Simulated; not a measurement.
# SiH3 (doublet): one geometry, many settings at distance H1–H2 along a hydrogen transfer = 1.384 Å

What do other methods and options give for SiH3 (doublet) at this geometry, and how long do they take?

The runs use an electronic-structure code, Gaussian basis; the settings change from run to run.

6 further runs of the same task are left out: 5 that didn't finish, 1 set aside as unsound or not needed.

## Step 1: What is computed

The geometry derives from fragments relaxed apart (PBE0/def2-TZVP) and kept rigid, so it is no stationary point. A hydrogen atom is moved between rigid fragments.

4 atoms, charge 0, spin multiplicity 2.

Atoms are counted from 1 here; the program's logs count them from 0.

Bond lengths: H2–Si3 1.440 Å, Si3–H4 1.532 Å. Angles: H2–Si3–H4 105.0°.

## Step 2: CISDTQ/6-31G

in.yaml reads:

```yaml
crystal:
  periodic: [false, false, false]
  atoms:
    - {symbol: H, position_ang: [-2.698691, 0.047936, 0.000000]}
    - {symbol: H, position_ang: [-1.314691, 0.047936, 0.000000]}
    - {symbol: Si, position_ang: [0.125309, 0.047936, 0.000000]}
    - {symbol: H, position_ang: [0.521743, -1.431577, 0.000000]}
basis:
  gaussian: {orbitals: 6-31G, point_charges: [{charge: 1.00, position_ang: [5.196, -0.042, -0.924]}]}
magnetization: {spin_polarized: false, initial_magnetization: 1}
correlation: {active_space: {ras: {orbitals: [3, 1, 10], electrons: 7, max_holes: 4, max_particles: 4}, fixed_orbitals: true}}
```

Launch:

```
> dft run in.yaml --threads 1 --pin off --events-out ev --progress --plain --max-ram 2393MiB
```

What it wrote:

```text
Functional definition: HF
  name "HF"
  cite "Fock, Z. Phys. 61, 126 (1930) doi:10.1007/BF01340294"
  parent pbe
  exchange = exact_x
  correlation = 0
236 factors; integrals over basis functions are off by at most 3.9e-4 eV
mean field evaluation 1: about -7902.4190 eV, gradient 7.0e0 eV
mean field evaluation 2: about -7902.4205 eV, gradient 7.0e0 eV
mean field evaluation 4: about -7903.5085 eV, gradient 2.1e0 eV
mean field evaluation 8: about -7903.6070 eV, gradient 3.4e-3 eV
mean field -7903.60703706 eV, -290.4522013546 hartree, gradient 4.1e-6 eV, S^2 0.750000; 0 other end points of the search recorded, 0 dependent functions left out
reference -7903.60703706 eV, -290.4522013546 hartree; 9, 8 occupied and 10, 11 virtual orbitals, 236 factors
state -7905.43073574 eV, -290.5192210451 hartree
Total energy: -7905.43073574 eV, -290.5192210451 hartree
```

It took 0.69 s on 1 thread of Arm Neoverse V2, shared host.

From the report: 102,689 determinants.

## Step 3: CASSCF(17,10)/6-31G

in.yaml reads:

```yaml
crystal:
  periodic: [false, false, false]
  atoms:
    - {symbol: H, position_ang: [-2.698691, 0.047936, 0.000000]}
    - {symbol: H, position_ang: [-1.314691, 0.047936, 0.000000]}
    - {symbol: Si, position_ang: [0.125309, 0.047936, 0.000000]}
    - {symbol: H, position_ang: [0.521743, -1.431577, 0.000000]}
basis:
  gaussian: {orbitals: 6-31G}
magnetization: {spin_polarized: false, initial_magnetization: 1}
correlation: {active_space: {window: {electrons: 17, orbitals: 10}}}
```

Same command.

What it wrote:

```text
Functional definition: HF
  name "HF"
  cite "Fock, Z. Phys. 61, 126 (1930) doi:10.1007/BF01340294"
  parent pbe
  exchange = exact_x
  correlation = 0
236 factors; integrals over basis functions are off by at most 3.9e-4 eV
mean field evaluation 1: about -7902.1778 eV, gradient 7.4e0 eV
mean field evaluation 2: about -7902.1795 eV, gradient 7.4e0 eV
mean field evaluation 4: about -7903.2888 eV, gradient 2.5e0 eV
mean field evaluation 8: about -7903.4529 eV, gradient 1.7e-1 eV
mean field -7903.45328577 eV, -290.4465510992 hartree, gradient 1.1e-6 eV, S^2 0.750000; 1 other end points of the search recorded, 0 dependent functions left out
reference -7903.45328577 eV, -290.4465510992 hartree; 9, 8 occupied and 10, 11 virtual orbitals, 236 factors
state -7903.91284358 eV, -290.4634395370 hartree
Total energy: -7903.91284358 eV, -290.4634395370 hartree
```

Wall time 0.72 s (1 thread of Arm Neoverse V2, shared host).

From the report: 450 determinants; active occupations 2.00, 2.00, 2.00, 2.00, 2.00, 2.00, 2.00, 1.97, 1.00, 0.03.

## Step 4: FCI/6-31G

in.yaml, as its differences from that of step 3:

```diff
@@ -10,2 +10,4 @@
 magnetization: {spin_polarized: false, initial_magnetization: 1}
-correlation: {active_space: {window: {electrons: 17, orbitals: 10}}}
+correlation: {method: fci, electrons: outside_noble_gas}
+accuracy: high
+output: {forces: true}
```

Launched as before.

What it wrote, cut to the lines that bear on the results:

```text
Functional definition: HF
  name "HF"
  cite "Fock, Z. Phys. 61, 126 (1930) doi:10.1007/BF01340294"
  parent pbe
[...]
402 factors; integrals over basis functions are off by at most 3.5e-9 eV
[...]
mean field -7903.45335163 eV, -290.4465535192 hartree, gradient 1.5e-8 eV, S^2 0.750000; 1 other end points of the search recorded, 0 dependent functions left out
[...]
5 core orbitals not correlated: weight in the atoms' cores, before any rotation towards them, 1.000 or more for the frozen orbitals, at most 0.000 for the correlated occupied ones
reference -7903.45335163 eV, -290.4465535192 hartree; 4, 3 occupied and 10, 11 virtual orbitals, 402 factors
state -7905.30716407 eV, -290.5146798698 hartree
[...]
Total energy: -7905.30716407 eV, -290.5146798698 hartree
Atom 0 at    -2.698691     0.047936     0.000000 Å, force    -0.529156    -0.011740    -0.000000 eV/Å
Atom 1 at    -1.314691     0.047936     0.000000 Å, force    -2.421527    -0.521229     0.000000 eV/Å
Atom 2 at     0.125309     0.047936     0.000000 Å, force     3.304608     1.189038    -0.000000 eV/Å
Atom 3 at     0.521743    -1.431577     0.000000 Å, force    -0.353924    -0.656069     0.000000 eV/Å
Dipole moment:    -0.040511    -0.165992     0.000000 e Å
```

Wall time 1.5 s (1 thread of Arm Neoverse V2, shared host).

From the report: 188,232 determinants, symmetry A'.

## Step 5: CCSDTQ on ROHF/6-31G

in.yaml, as its differences from that of step 4:

```diff
@@ -10,4 +10,2 @@
 magnetization: {spin_polarized: false, initial_magnetization: 1}
-correlation: {method: fci, electrons: outside_noble_gas}
-accuracy: high
-output: {forces: true}
+correlation: {method: ccsdtq, electrons: outside_noble_gas, diis_vectors: 12}
```

Launched as before.

What it wrote, cut to the lines that bear on the results:

```text
Functional definition: HF
  name "HF"
  cite "Fock, Z. Phys. 61, 126 (1930) doi:10.1007/BF01340294"
  parent pbe
[...]
387 factors; integrals over basis functions are off by at most 9.8e-8 eV
[...]
mean field -7903.45335161 eV, -290.4465535187 hartree, gradient 1.2e-6 eV, S^2 0.750000; 2 other end points of the search recorded, 0 dependent functions left out
[...]
determinant -7903.45335161 eV, -290.4465535187 hartree, with singles and doubles -7905.27725411 eV, -290.5135806992 hartree
determinant -7901.56898620 eV, -290.3773043669 hartree, with singles and doubles -7904.97909574 eV, -290.5026235811 hartree
determinant -7903.45335161 eV, -290.4465535187 hartree, with singles and doubles -7905.27767139 eV, -290.5135960338 hartree
determinant -7901.56898620 eV, -290.3773043669 hartree, with singles and doubles -7904.98792370 eV, -290.5029480028 hartree
[...]
5 core orbitals not correlated: weight in the atoms' cores, before any rotation towards them, 1.000 or more for the frozen orbitals, at most 0.000 for the correlated occupied ones
reference -7903.45335161 eV, -290.4465535187 hartree; 4, 3 occupied and 10, 11 virtual orbitals, 387 factors
second order -1.21913722 eV of doubles, -0.02884177 eV of singles
cycle   1  -1.59515378 eV  change   -3.5e-1 eV  update   6.2e-2
[...]
cycle  16  -1.85378299 eV  change    1.1e-7 eV  update   8.5e-7
Total energy: -7905.30713460 eV, -290.5146787870 hartree
```

Run time: 6.5 s. Hardware: 1 thread of Arm Neoverse V2, shared host.

From the report: correlation -1.8538 eV; T1 0.026; largest double amplitude 0.12.

## Step 6: All runs side by side

Where basis and cores are those of an earlier FCI/6-31G run (-7905.3072 eV), and the state is the same kind, the miss against it is given.

```tsv
level	correlated	functions	energy (eV)	from FCI (meV)	time
CISDTQ/6-31G (beside a point charge)	outside noble gas	19	-7905.4307		0.69 s
CASSCF(17,10)/6-31G		19	-7903.9128	1394.3	0.72 s
FCI/6-31G	outside noble gas	19	-7905.3072	0.0	1.5 s
CCSDTQ on ROHF/6-31G	outside noble gas	19	-7905.3071	0.0	6.5 s
```

## Step 7: What came out

| quantity | value |
| --- | --- |
| runs | 4 |
| quickest | CISDTQ/6-31G (beside a point charge), 0.69 s |
| slowest | CCSDTQ on ROHF/6-31G, 6.5 s |

In words: Total energies in different bases, with other cores or another treatment of relativity can't be set against each other. CCSDTQ on ROHF/6-31G took 9 times as long as CISDTQ/6-31G (beside a point charge); the jobs differ in more than the method. Among the correlated runs with a miss given, it spans -0 to +0 meV. Hartree-Fock, CASSCF and CASCI lack dynamic correlation by design.
